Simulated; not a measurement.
With the unnamed program at the r²SCAN level (PAW), CuI in the zinc blende structure (F-43m) relaxes to a = 6.023 Å. Cu has 4 nearest neighbours from 2.61 Å (tetrahedral); I has 4 nearest neighbours from 2.61 Å (tetrahedral). Its formation energy from the elements is -0.19 eV/atom, with no fitted shifts.

The Kohn–Sham gap is 1.67 eV (direct). The valence maximum lies at Γ and the conduction minimum at Γ. The screened hybrid HSE06 puts the gap at 2.67 eV. Gap from r²SCAN with spin–orbit coupling: 1.52 eV. The electron mass is 0.18 mₑ (isotropic).

The bulk modulus is 438 kbar. The elastic constants imply a Debye temperature near 184 K. Bader charges are Cu +0.38, I -0.38 e.

Measured, for comparison: gap (eV) 3.12 [temperature not stated; as given in arXiv:2211.14644] against 1.67 (1.52 with spin–orbit coupling); HSE06 2.67; a (Å) 6.053 [temperature not stated; as given in arXiv:2305.18931] against 6.023; B₀ (GPa) 36.6 [temperature not stated; as given in Abhijith M. Gopakumar, M. K. Gupta, R. Mittal et al., Physical Chemistry Chemical Physics (2017), arXiv:1612.07068] against 43.8. The calculation is for a static lattice.

The r²SCAN relaxation kept the symmetry of its start. No spin polarisation was allowed. Point labels and valley counts follow the cell and symmetry of the run, lower than the named group. The references are the lowest solids computed at this level, not always the standard phases. Spin–orbit coupling is left out wherever it is not named.

Potentials: the later of the program's two PAW sets.
